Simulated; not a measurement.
Sr (fcc (Cu type)): measured values beside static-lattice DFT from the program (plane waves, PAW), each functional on its own relaxed cell.

Basis and source of the measured values:
- a, V: static lattice; 0 K; as given in Gábor I. Csonka, John P. Perdew, Adrienn Ruzsinszky et al., Physical Review B (2009), arXiv:0903.4037
- B₀: static lattice; 0 K; corrected for temperature and zero-point phonon effects; as given in H. Levämäki, M. P. J. Punkkinen, K. Kokko et al., Physical Review B (2014), arXiv:1402.3671
- C11: temperature not stated; as given in Michael J. Mehl, Dimitrios A. Papaconstantopoulos, Physical review. B, Condensed matter (1996), arXiv:mtrl-th/9602003

```
quantity     measured    LDA    PBE  PBE+D3(BJ)  PBEsol  r²SCAN  r²SCAN+D4
-----------  --------  -----  -----  ----------  ------  ------  ---------
a (Å)           6.045  5.783  6.027       5.929   5.919   6.099      6.080
V (Å³/atom)     55.22  48.36  54.73       52.11   51.85   56.72      56.18
B₀ (GPa)         12.5   14.2   11.6        12.5    12.5       –          –
C11 (GPa)        15.0   16.9   15.2        15.7    15.8    15.1          –
```

Errors where the measurement is reduced to the static lattice: a: LDA -4.3 %, PBE -0.3 %, PBE+D3(BJ) -1.9 %, PBEsol -2.1 %, r²SCAN 0.9 %, r²SCAN+D4 0.6 %; V: LDA -12.4 %, PBE -0.9 %, PBE+D3(BJ) -5.6 %, PBEsol -6.1 %, r²SCAN 2.7 %, r²SCAN+D4 1.7 %; B₀: LDA 13.4 %, PBE -7.1 %, PBE+D3(BJ) 0.0 %, PBEsol 0.2 %.

Where the basis is not the static lattice, differences also hold thermal and zero-point effects, which the calculations leave out.

All cells were relaxed under the symmetry of their starts (and spin orders); stability against distortions was not tested throughout. Scalar-relativistic: spin–orbit coupling is off unless named, which matters more the heavier the elements.

Potentials: the later of the program's two PAW sets.

The program is a plane-wave DFT code.
